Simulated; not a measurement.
# BS+ (triplet): one geometry, many settings at distance B1–S2 = 2.338 Å

Aim: run BS+ (triplet) at one geometry under a spread of methods and options, and see what each costs and gives.

Method: the settings change from run to run; program: unnamed code, Gaussian basis.

13 further runs of the same task are left out: 1 for a mislabelled method, 10 that didn't finish, 2 set aside as unsound or not needed.

### Step 1. The geometry

The geometry derives from a PBE0/def2-TZVP stationary point (not a proven minimum). One bond is set to the value named and the two fragments are kept rigid.

2 atoms, charge 1, spin multiplicity 3.

Atoms are counted from 1 here; the program's logs count them from 0.

No contacts short enough for the rule that draws bonds.

### Step 2. CISD/cc-pVDZ

File in.yaml:

```yaml
crystal:
  periodic: [false, false, false]
  atoms:
    - {symbol: B, position_ang: [0.000000, 0.000000, 0.000000]}
    - {symbol: S, position_ang: [0.000000, 0.000000, 2.338000]}
basis:
  gaussian: {orbitals: cc-pVDZ}
total_charge: 1
magnetization: {spin_polarized: false, initial_magnetization: 2}
correlation: {active_space: {ras: {orbitals: [3, 2, 21], electrons: 8, max_holes: 2, max_particles: 2}, fixed_orbitals: true}}
accuracy: high
```

Run with:

```bash
$ dft run in.yaml --threads 1 --pin off --events-out ev --progress --plain --max-ram 2393MiB
```

The program printed:

```text
Functional definition: HF
  name "HF"
  cite "Fock, Z. Phys. 61, 126 (1930) doi:10.1007/BF01340294"
  parent pbe
  exchange = exact_x
  correlation = 0
612 factors; integrals over basis functions are off by at most 3.6e-9 eV
mean field evaluation 1: about -11473.8065 eV, gradient 1.6e1 eV
mean field evaluation 2: about -11473.8234 eV, gradient 1.6e1 eV
mean field evaluation 4: about -11475.9498 eV, gradient 1.5e0 eV
mean field evaluation 8: about -11476.0114 eV, gradient 5.3e-1 eV
mean field evaluation 16: about -11476.0300 eV, gradient 9.7e-6 eV
mean field evaluation 32: about -11476.7261 eV, gradient 3.9e-2 eV
mean field evaluation 64: about -11471.0384 eV, gradient 3.6e-3 eV
mean field evaluation 96: about -11476.0174 eV, gradient 8.4e-1 eV
mean field evaluation 128: about -11472.4068 eV, gradient 1.2e1 eV
mean field evaluation 160: about -11476.0139 eV, gradient 7.1e-1 eV
mean field -11476.72607807 eV, -421.7619041648 hartree, gradient 2.1e-8 eV, S^2 2.000000; 11 other end points of the search recorded, 0 dependent functions left out
reference -11476.72607807 eV, -421.7619041648 hartree; 11, 9 occupied and 21, 23 virtual orbitals, 612 factors
state -11481.23933185 eV, -421.9277631820 hartree
Total energy: -11481.23933185 eV, -421.9277631820 hartree
```

It took 1.7 s on 1 thread of Arm Neoverse V1, shared host.

From the report: 9,528 determinants.

### Step 3. CCSDT(Q)/B on ROHF/STO-3G

File in.yaml:

```yaml
crystal:
  periodic: [false, false, false]
  atoms:
    - {symbol: B, position_ang: [0.000000, 0.000000, 0.000000]}
    - {symbol: S, position_ang: [0.000000, 0.000000, 2.338000]}
basis:
  gaussian: {orbitals: STO-3G}
total_charge: 1
magnetization: {spin_polarized: false, initial_magnetization: 2}
correlation: {method: ccsdt_q_b, electrons: valence}
```

Same command.

The program printed:

```text
Functional definition: HF
  name "HF"
  cite "Fock, Z. Phys. 61, 126 (1930) doi:10.1007/BF01340294"
  parent pbe
  exchange = exact_x
  correlation = 0
214 factors; integrals over basis functions are off by at most 3.7e-8 eV
mean field evaluation 1: about -11347.7079 eV, gradient 1.4e1 eV
mean field evaluation 2: about -11347.7231 eV, gradient 1.4e1 eV
mean field evaluation 4: about -11350.2014 eV, gradient 2.6e0 eV
mean field evaluation 8: about -11350.4809 eV, gradient 8.6e-2 eV
mean field evaluation 16: about -11351.5249 eV, gradient 2.1e0 eV
mean field evaluation 32: about -11350.4818 eV, gradient 8.0e-2 eV
mean field evaluation 64: about -11347.3864 eV, gradient 3.5e-1 eV
mean field evaluation 96: about -11336.1880 eV, gradient 5.3e-2 eV
mean field evaluation 128: about -11343.8252 eV, gradient 2.3e1 eV
mean field evaluation 160: about -11347.3077 eV, gradient 1.2e0 eV
mean field evaluation 192: about -11347.5176 eV, gradient 1.4e-2 eV
mean field evaluation 224: about -11350.4820 eV, gradient 4.9e-6 eV
mean field evaluation 256: about -11346.2272 eV, gradient 1.4e0 eV
mean field -11351.62734711 eV, -417.1646105969 hartree, gradient 1.7e-6 eV, S^2 2.000000; 7 other end points of the search recorded, 0 dependent functions left out
mean field evaluation 288: about -11350.8845 eV, gradient 2.0e-4 eV
mean field evaluation 320: about -11348.0698 eV, gradient 2.0e0 eV
determinant -11351.62734711 eV, -417.1646105969 hartree, with singles and doubles -11353.63130027 eV, -417.2382545173 hartree
determinant -11350.48198837 eV, -417.1225194397 hartree, with singles and doubles -11352.60188894 eV, -417.2004243484 hartree
6 core orbitals not correlated: weight in the atoms' cores, before any rotation towards them, 1.000 or more for the frozen orbitals, at most 0.000 for the correlated occupied ones
reference -11351.62734711 eV, -417.1646105969 hartree; 5, 3 occupied and 3, 5 virtual orbitals, 214 factors
second order -1.02488510 eV of doubles, -0.02590887 eV of singles
cycle   1  -1.50107444 eV  change   -4.5e-1 eV  update   9.4e-2
cycle   2  -1.91786260 eV  change   -4.2e-1 eV  update   5.0e-2
cycle   3  -2.00091420 eV  change   -8.3e-2 eV  update   2.3e-2
cycle   4  -2.00425386 eV  change   -3.3e-3 eV  update   8.7e-3
cycle   5  -2.01117378 eV  change   -6.9e-3 eV  update   5.2e-3
cycle   6  -2.01793844 eV  change   -6.8e-3 eV  update   3.5e-3
cycle   7  -2.01605163 eV  change    1.9e-3 eV  update   2.1e-3
cycle   8  -2.01596043 eV  change    9.1e-5 eV  update   1.2e-3
cycle   9  -2.01819200 eV  change   -2.2e-3 eV  update   4.2e-4
cycle  10  -2.01813327 eV  change    5.9e-5 eV  update   1.9e-4
cycle  11  -2.01820840 eV  change   -7.5e-5 eV  update   7.8e-5
cycle  12  -2.01816011 eV  change    4.8e-5 eV  update   3.7e-5
cycle  13  -2.01818104 eV  change   -2.1e-5 eV  update   2.3e-5
cycle  14  -2.01818756 eV  change   -6.5e-6 eV  update   1.5e-5
cycle  15  -2.01818717 eV  change    3.9e-7 eV  update   8.3e-6
cycle  16  -2.01818624 eV  change    9.4e-7 eV  update   7.1e-6
cycle  17  -2.01818313 eV  change    3.1e-6 eV  update   3.2e-6
cycle  18  -2.01818266 eV  change    4.8e-7 eV  update   1.7e-6
cycle  19  -2.01818409 eV  change   -1.4e-6 eV  update   1.1e-6
cycle  20  -2.01818507 eV  change   -9.8e-7 eV  update   6.9e-7
cycle  21  -2.01818528 eV  change   -2.1e-7 eV  update   4.0e-7
perturbative correction -0.00088236 eV, -0.0000324263 hartree
Total energy: -11353.64641475 eV, -417.2388099642 hartree
```

Run time: 1.9 s. Hardware: 1 thread of Arm Neoverse V1, shared host.

From the report: correlation -2.0191 eV; T1 0.029; largest double amplitude 0.15.

### Step 4. BCCD on UHF/STO-3G

Changes to in.yaml since step 3:

```diff
@@ -8,3 +8,5 @@
 total_charge: 1
-magnetization: {spin_polarized: false, initial_magnetization: 2}
-correlation: {method: ccsdt_q_b, electrons: valence}
+magnetization: {spin_polarized: true, initial_magnetization: 2}
+correlation: {method: bccd, electrons: all}
+accuracy: high
+output: {forces: true}
```

The command is unchanged.

The program printed:

```text
Functional definition: HF
  name "HF"
  cite "Fock, Z. Phys. 61, 126 (1930) doi:10.1007/BF01340294"
  parent pbe
  exchange = exact_x
  correlation = 0
219 factors; integrals over basis functions are off by at most 2.5e-8 eV
mean field evaluation 1: about -11347.5026 eV, gradient 1.4e1 eV
mean field evaluation 2: about -11347.5255 eV, gradient 1.4e1 eV
mean field evaluation 4: about -11350.6783 eV, gradient 2.3e0 eV
mean field evaluation 8: about -11350.8814 eV, gradient 5.3e-2 eV
mean field evaluation 16: about -11350.8845 eV, gradient 1.7e-8 eV
mean field evaluation 32: about -11350.1712 eV, gradient 5.8e0 eV
mean field evaluation 64: about -11350.8845 eV, gradient 1.4e-8 eV
mean field evaluation 96: about -11351.8006 eV, gradient 2.9e-4 eV
mean field evaluation 128: about -11347.6991 eV, gradient 8.7e0 eV
mean field evaluation 160: about -11349.3550 eV, gradient 1.3e-8 eV
mean field evaluation 192: about -11349.5771 eV, gradient 6.2e-3 eV
mean field evaluation 224: about -11351.8006 eV, gradient 6.2e-5 eV
mean field evaluation 256: about -11347.9101 eV, gradient 3.8e0 eV
mean field evaluation 288: about -11348.8417 eV, gradient 3.1e0 eV
mean field evaluation 320: about -11350.8845 eV, gradient 5.3e-4 eV
mean field evaluation 352: about -11347.5435 eV, gradient 1.6e-3 eV
mean field evaluation 384: about -11349.5772 eV, gradient 3.2e-3 eV
mean field evaluation 416: about -11349.3563 eV, gradient 7.5e-2 eV
mean field evaluation 448: about -11348.1674 eV, gradient 2.5e-1 eV
mean field evaluation 480: about -11349.8324 eV, gradient 1.0e0 eV
mean field evaluation 512: about -11349.5956 eV, gradient 2.3e0 eV
mean field evaluation 544: about -11350.2848 eV, gradient 2.0e0 eV
mean field evaluation 576: about -11349.6428 eV, gradient 1.7e0 eV
mean field evaluation 608: about -11349.9712 eV, gradient 9.7e-1 eV
mean field evaluation 640: about -11349.7261 eV, gradient 3.4e0 eV
mean field evaluation 672: about -11349.7345 eV, gradient 3.3e0 eV
mean field evaluation 704: about -11349.3690 eV, gradient 2.1e0 eV
mean field evaluation 736: about -11350.8845 eV, gradient 1.6e-3 eV
mean field evaluation 768: about -11348.0605 eV, gradient 2.3e-2 eV
mean field evaluation 800: about -11347.9831 eV, gradient 7.1e-2 eV
mean field evaluation 832: about -11347.1155 eV, gradient 1.7e-2 eV
mean field evaluation 864: about -11347.5435 eV, gradient 9.9e-4 eV
mean field evaluation 896: about -11346.8763 eV, gradient 2.0e-1 eV
mean field evaluation 928: about -11345.7015 eV, gradient 9.0e-2 eV
mean field evaluation 960: about -11342.4331 eV, gradient 2.9e0 eV
mean field evaluation 992: about -11349.8447 eV, gradient 1.0e0 eV
mean field evaluation 1024: about -11350.1732 eV, gradient 1.6e0 eV
mean field evaluation 1056: about -11349.7272 eV, gradient 3.4e0 eV
mean field evaluation 1088: about -11344.3424 eV, gradient 3.6e0 eV
mean field evaluation 1120: about -11343.8322 eV, gradient 1.9e0 eV
mean field -11351.86201724 eV, -417.1732345653 hartree, gradient 2.1e-8 eV, S^2 2.370880; 16 other end points of the search recorded, 0 dependent functions left out
determinant -11351.86201724 eV, -417.1732345653 hartree, with singles and doubles -11353.64187642 eV, -417.2386431834 hartree
determinant -11350.88445039 eV, -417.1373096459 hartree, with singles and doubles -11352.63952387 eV, -417.2018074068 hartree
determinant -11349.57715242 eV, -417.0892673316 hartree, with singles and doubles -11351.24432355 eV, -417.1505347406 hartree
determinant -11349.35499313 eV, -417.0811031284 hartree, with singles and doubles -11350.62775718 eV, -417.1278763447 hartree
determinant -11348.17310457 eV, -417.0376695248 hartree, with singles and doubles -11350.43938335 eV, -417.1209537339 hartree
determinant -11348.06053053 eV, -417.0335325051 hartree, with singles and doubles -11349.18228158 eV, -417.0747560959 hartree
reference -11351.86201724 eV, -417.1732345653 hartree; 11, 9 occupied and 3, 5 virtual orbitals, 219 factors
second order -0.72811106 eV of doubles, -0.00000000 eV of singles
cycle   1  -1.90058110 eV  change   -1.2e-1 eV  update   3.2e-2
cycle   2  -1.79455207 eV  change    1.1e-1 eV  update   1.9e-2
cycle   3  -1.77269723 eV  change    2.2e-2 eV  update   8.6e-3
cycle   4  -1.77240523 eV  change    2.9e-4 eV  update   6.2e-3
cycle   5  -1.78175632 eV  change   -9.4e-3 eV  update   4.7e-3
cycle   6  -1.78195621 eV  change   -2.0e-4 eV  update   2.6e-3
cycle   7  -1.78128536 eV  change    6.7e-4 eV  update   1.6e-3
cycle   8  -1.78172579 eV  change   -4.4e-4 eV  update   1.1e-3
cycle   9  -1.78168838 eV  change    3.7e-5 eV  update   8.6e-4
cycle  10  -1.78148990 eV  change    2.0e-4 eV  update   4.3e-4
cycle  11  -1.78158592 eV  change   -9.6e-5 eV  update   2.0e-4
cycle  12  -1.78177178 eV  change   -1.9e-4 eV  update   1.1e-4
cycle  13  -1.78182929 eV  change   -5.8e-5 eV  update   7.5e-5
cycle  14  -1.78172338 eV  change    1.1e-4 eV  update   4.9e-5
cycle  15  -1.78168256 eV  change    4.1e-5 eV  update   2.8e-5
cycle  16  -1.78169225 eV  change   -9.7e-6 eV  update   2.0e-5
cycle  17  -1.78171567 eV  change   -2.3e-5 eV  update   8.8e-6
cycle  18  -1.78171740 eV  change   -1.7e-6 eV  update   4.0e-6
cycle  19  -1.78171527 eV  change    2.1e-6 eV  update   2.3e-6
cycle  20  -1.78171357 eV  change    1.7e-6 eV  update   1.2e-6
cycle  21  -1.78171360 eV  change   -2.8e-8 eV  update   6.0e-7
cycle  22  -1.78171373 eV  change   -1.3e-7 eV  update   3.0e-7
cycle  23  -1.78171352 eV  change    2.1e-7 eV  update   1.9e-7
cycle  24  -1.78171341 eV  change    1.1e-7 eV  update   1.3e-7
cycle  25  -1.78171330 eV  change    1.1e-7 eV  update   8.4e-8
cycle  26  -1.78171320 eV  change    9.8e-8 eV  update   6.2e-8
cycle  27  -1.78171318 eV  change    2.5e-8 eV  update   1.1e-7
cycle  28  -1.78171308 eV  change    9.2e-8 eV  update   6.5e-8
cycle  29  -1.78171307 eV  change    1.3e-8 eV  update   3.2e-8
cycle  30  -1.78171309 eV  change   -2.3e-8 eV  update   1.9e-8
cycle  31  -1.78171311 eV  change   -1.3e-8 eV  update   1.1e-8
cycle  32  -1.78171310 eV  change    5.1e-9 eV  update   6.6e-9
cycle  33  -1.78171310 eV  change    5.9e-9 eV  update   2.9e-9
cycle  34  -1.78171309 eV  change    1.8e-9 eV  update   1.9e-9
the calculation of the forces begins
Total energy: -11353.64373034 eV, -417.2387113138 hartree
Atom 0 at     0.000000     0.000000     0.000000 Å, force    -0.000000     0.000000     1.275801 eV/Å
Atom 1 at     0.000000     0.000000     2.338000 Å, force     0.000000    -0.000000    -1.275801 eV/Å
Dipole moment:     0.000000    -0.000000    -0.577059 e Å
```

Wall time 2.2 s (1 thread of Arm Neoverse V1, shared host).

From the report: ⟨S²⟩ of the determinant 2.371 (pure triplet: 2.00); correlation -1.7817 eV; largest double amplitude 0.15.

### Step 5. CCSDT on UHF/6-31G

File in.yaml:

```yaml
crystal:
  periodic: [false, false, false]
  atoms:
    - {symbol: B, position_ang: [0.000000, 0.000000, 0.000000]}
    - {symbol: S, position_ang: [0.000000, 0.000000, 2.338000]}
basis:
  gaussian: {orbitals: 6-31G}
total_charge: 1
magnetization: {spin_polarized: true, initial_magnetization: 2}
correlation: {method: ccsdt, electrons: valence, diis_vectors: 12}
output: {forces: true}
```

Same command.

The program printed:

```text
Functional definition: HF
  name "HF"
  cite "Fock, Z. Phys. 61, 126 (1930) doi:10.1007/BF01340294"
  parent pbe
  exchange = exact_x
  correlation = 0
442 factors; integrals over basis functions are off by at most 9.2e-8 eV
mean field evaluation 1: about -11472.2619 eV, gradient 1.5e1 eV
mean field evaluation 2: about -11472.2982 eV, gradient 1.5e1 eV
mean field evaluation 4: about -11475.2627 eV, gradient 2.5e0 eV
mean field evaluation 8: about -11475.4847 eV, gradient 2.3e-1 eV
mean field evaluation 16: about -11475.4878 eV, gradient 1.8e-6 eV
mean field evaluation 32: about -11475.8237 eV, gradient 2.9e-5 eV
mean field evaluation 64: about -11475.4878 eV, gradient 9.2e-6 eV
mean field evaluation 96: about -11466.4274 eV, gradient 2.0e1 eV
mean field evaluation 128: about -11475.4878 eV, gradient 1.2e-5 eV
mean field evaluation 160: about -11475.4878 eV, gradient 1.4e-3 eV
mean field evaluation 192: about -11475.4878 eV, gradient 3.1e-3 eV
mean field evaluation 224: about -11472.7061 eV, gradient 2.3e0 eV
mean field evaluation 256: about -11474.1734 eV, gradient 5.9e0 eV
mean field evaluation 288: about -11472.3858 eV, gradient 6.2e0 eV
mean field evaluation 320: about -11475.4878 eV, gradient 1.5e-6 eV
mean field evaluation 352: about -11474.5610 eV, gradient 3.1e0 eV
mean field evaluation 384: about -11473.7811 eV, gradient 3.8e-1 eV
mean field evaluation 416: about -11473.8131 eV, gradient 4.7e-1 eV
mean field evaluation 448: about -11473.3093 eV, gradient 3.1e0 eV
mean field evaluation 480: about -11473.7586 eV, gradient 3.6e-1 eV
mean field evaluation 512: about -11475.4879 eV, gradient 2.8e-2 eV
mean field evaluation 544: about -11473.6767 eV, gradient 9.8e-1 eV
mean field evaluation 576: about -11473.7535 eV, gradient 3.4e-1 eV
mean field evaluation 608: about -11474.1206 eV, gradient 2.1e0 eV
mean field evaluation 640: about -11473.2464 eV, gradient 1.0e0 eV
mean field evaluation 672: about -11473.3358 eV, gradient 2.9e0 eV
mean field evaluation 704: about -11473.3170 eV, gradient 3.0e0 eV
mean field evaluation 736: about -11473.9460 eV, gradient 1.4e0 eV
mean field evaluation 768: about -11471.7797 eV, gradient 9.7e-3 eV
mean field evaluation 800: about -11471.2738 eV, gradient 2.6e0 eV
mean field evaluation 832: about -11475.7781 eV, gradient 1.4e0 eV
mean field evaluation 864: about -11471.6232 eV, gradient 1.7e0 eV
mean field evaluation 896: about -11470.9448 eV, gradient 5.8e0 eV
mean field evaluation 928: about -11473.3408 eV, gradient 6.5e-1 eV
mean field evaluation 960: about -11475.4877 eV, gradient 3.5e-2 eV
mean field evaluation 992: about -11473.6957 eV, gradient 7.7e-1 eV
mean field evaluation 1024: about -11473.8226 eV, gradient 5.2e-1 eV
mean field evaluation 1056: about -11473.7670 eV, gradient 4.5e-1 eV
mean field evaluation 1088: about -11473.6979 eV, gradient 8.8e-1 eV
mean field evaluation 1120: about -11473.2405 eV, gradient 3.5e0 eV
mean field evaluation 1152: about -11473.7609 eV, gradient 3.8e-1 eV
mean field evaluation 1184: about -11473.2515 eV, gradient 6.5e-1 eV
mean field evaluation 1216: about -11469.2432 eV, gradient 1.4e1 eV
mean field evaluation 1248: about -11468.9349 eV, gradient 8.2e0 eV
mean field evaluation 1280: about -11468.8920 eV, gradient 1.3e1 eV
mean field -11475.82374015 eV, -421.7287438579 hartree, gradient 3.2e-6 eV, S^2 2.296544; 23 other end points of the search recorded, 0 dependent functions left out
determinant -11475.82374015 eV, -421.7287438579 hartree, with singles and doubles -11478.12845791 eV, -421.8134406734 hartree
determinant -11475.48778471 eV, -421.7163977232 hartree, with singles and doubles -11477.78828355 eV, -421.8009394961 hartree
determinant -11473.36273144 eV, -421.6383034559 hartree, with singles and doubles -11475.09500923 eV, -421.7019634903 hartree
determinant -11472.46210811 eV, -421.6052061591 hartree, with singles and doubles -11474.23420018 eV, -421.6703293414 hartree
determinant -11472.35801593 eV, -421.6013808417 hartree, with singles and doubles -11474.95400918 eV, -421.6967818342 hartree
determinant -11475.82374015 eV, -421.7287438579 hartree, with singles and doubles -11478.14312124 eV, -421.8139795407 hartree
determinant -11475.48778471 eV, -421.7163977232 hartree, with singles and doubles -11477.78860453 eV, -421.8009512918 hartree
determinant -11475.78229370 eV, -421.7272207290 hartree, with singles and doubles -11478.14505081 eV, -421.8140504513 hartree
determinant -11475.78229370 eV, -421.7272207290 hartree, with singles and doubles -11478.14458565 eV, -421.8140333568 hartree
6 core orbitals not correlated: weight in the atoms' cores, before any rotation towards them, 1.000 or more for the frozen orbitals, at most 0.000 for the correlated occupied ones
reference -11475.78229370 eV, -421.7272207290 hartree; 5, 3 occupied and 11, 13 virtual orbitals, 442 factors
second order -1.42230695 eV of doubles, -0.00000000 eV of singles
cycle   1  -1.88143358 eV  change   -4.6e-1 eV  update   8.9e-2
cycle   2  -2.26144368 eV  change   -3.8e-1 eV  update   5.1e-2
cycle   3  -2.37816200 eV  change   -1.2e-1 eV  update   2.7e-2
cycle   4  -2.40214061 eV  change   -2.4e-2 eV  update   1.5e-2
cycle   5  -2.41377178 eV  change   -1.2e-2 eV  update   7.8e-3
cycle   6  -2.41928308 eV  change   -5.5e-3 eV  update   4.3e-3
cycle   7  -2.41774886 eV  change    1.5e-3 eV  update   2.5e-3
cycle   8  -2.41999257 eV  change   -2.2e-3 eV  update   1.6e-3
cycle   9  -2.42263049 eV  change   -2.6e-3 eV  update   7.4e-4
cycle  10  -2.42182167 eV  change    8.1e-4 eV  update   3.3e-4
cycle  11  -2.42157236 eV  change    2.5e-4 eV  update   1.3e-4
cycle  12  -2.42173379 eV  change   -1.6e-4 eV  update   7.4e-5
cycle  13  -2.42179984 eV  change   -6.6e-5 eV  update   3.8e-5
cycle  14  -2.42173804 eV  change    6.2e-5 eV  update   2.1e-5
cycle  15  -2.42174682 eV  change   -8.8e-6 eV  update   1.2e-5
cycle  16  -2.42174345 eV  change    3.4e-6 eV  update   7.2e-6
cycle  17  -2.42174748 eV  change   -4.0e-6 eV  update   4.5e-6
cycle  18  -2.42174920 eV  change   -1.7e-6 eV  update   2.4e-6
cycle  19  -2.42174750 eV  change    1.7e-6 eV  update   1.3e-6
cycle  20  -2.42174823 eV  change   -7.3e-7 eV  update   5.5e-7
the calculation of the forces begins
Total energy: -11478.20404193 eV, -421.8162183350 hartree
Atom 0 at     0.000000     0.000000     0.000000 Å, force     0.000000    -0.000000    -0.882298 eV/Å
Atom 1 at     0.000000     0.000000     2.338000 Å, force     0.000000     0.000000     0.882298 eV/Å
Dipole moment:     0.000000    -0.000000    -0.724738 e Å
```

Wall time 7 s (1 thread of Arm Neoverse V1, shared host).

From the report: ⟨S²⟩ of the determinant 2.113 (pure triplet: 2.00); correlation -2.4217 eV; T1 0.035; largest double amplitude 0.13.

### Step 6. NEVPT2(4,7)/cc-pVDZ

File in.yaml:

```yaml
crystal:
  periodic: [false, false, false]
  atoms:
    - {symbol: B, position_ang: [0.000000, 0.000000, 0.000000]}
    - {symbol: S, position_ang: [0.000000, 0.000000, 2.338000]}
basis:
  gaussian: {orbitals: cc-pVDZ, point_charges: [{charge: 1.00, position_ang: [4.110, -0.501, 0.150]}]}
total_charge: 1
magnetization: {spin_polarized: false, initial_magnetization: 2}
correlation: {method: sc_nevpt2, electrons: outside_noble_gas, active_space: {window: {electrons: 4, orbitals: 7}}}
```

Same command.

The program printed:

```text
Functional definition: HF
  name "HF"
  cite "Fock, Z. Phys. 61, 126 (1930) doi:10.1007/BF01340294"
  parent pbe
  exchange = exact_x
  correlation = 0
325 factors; integrals over basis functions are off by at most 1.4e-3 eV
mean field evaluation 1: about -11470.7476 eV, gradient 1.5e1 eV
mean field evaluation 2: about -11470.7684 eV, gradient 1.5e1 eV
mean field evaluation 4: about -11472.7511 eV, gradient 1.4e0 eV
mean field evaluation 8: about -11472.8057 eV, gradient 5.1e-1 eV
mean field evaluation 16: about -11472.8286 eV, gradient 1.5e-1 eV
mean field evaluation 32: about -11471.5415 eV, gradient 1.2e1 eV
mean field evaluation 64: about -11472.7154 eV, gradient 1.8e-2 eV
mean field evaluation 96: about -11473.4613 eV, gradient 6.8e-1 eV
mean field -11473.46508649 eV, -421.6420649345 hartree, gradient 1.6e-6 eV, S^2 2.000000; 11 other end points of the search recorded, 0 dependent functions left out
reference -11473.46508649 eV, -421.6420649345 hartree; 11, 9 occupied and 21, 23 virtual orbitals, 325 factors
state -11474.91975600 eV, -421.6955230529 hartree
state -11474.91975600 eV, -421.6955230529 hartree; corrected -11477.71105152 eV, -421.7981012712 hartree
Total energy: -11477.71105152 eV, -421.7981012712 hartree
```

It took 1.4 s on 1 thread of Arm Neoverse V1, shared host.

From the report: 441 determinants; active occupations 1.83, 1.00, 1.00, 0.07, 0.07, 0.03, 0.00.

[end of part 1 of 2]
